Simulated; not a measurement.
With the unnamed program at the LDA level (PAW), CaSe in the rock salt structure (Fm-3m) relaxes to a = 5.791 Å. Ca has 6 nearest neighbours from 2.90 Å (octahedral); Se has 6 nearest neighbours from 2.90 Å (octahedral). Against the elements it lies at -2.11 eV/atom, with no fitted shifts.

The Kohn–Sham gap is 1.71 eV (indirect). The valence maximum lies at Γ and the conduction minimum at X (3 equivalent valleys). Electrons at the band edge weigh 0.26, 0.26, 1.4 mₑ (principal values).

The bulk modulus is 57.3 GPa. The relaxed-ion elastic constants in GPa are C11 = 133, C12 = 19.5, C44 = 28.7. The elastic constants imply a Debye temperature near 347 K. Perturbation theory gives ε∞ = 6.02. Letting the ions move raises it to ε0 = 11.8. Born charges are Ca +2.35, Se -2.35 e. The phonon dispersion is stable (no imaginary branch). Without the LO–TO term the highest mode at Γ lies at 192 cm⁻¹.

Measured, for comparison: gap (eV) 3.85 [indirect; temperature not stated; as given in arXiv:2211.14644] against 1.71 (no spin–orbit coupling); a (Å) 5.916 [room temperature; as given in M J Lucero, T M Henderson, G E Scuseria, Journal of Physics Condensed Matter (2012), arXiv:1111.4515] against 5.791; B₀ (GPa) 51.0 [temperature not stated; as given in S. C. Rakesh Roshan, N. Yedukondalu, Rajmohan Muthaiah et al., ACS Applied Energy Materials (2021), arXiv:2110.13857] against 57.3. The calculation is for a static lattice.

The cell was relaxed with LDA under the symmetry of its start. The references are the lowest solids computed at this level, not always the standard phases. Scalar-relativistic: spin–orbit coupling is off unless named, which matters more the heavier the elements.

Potentials: the later of the program's two PAW sets.
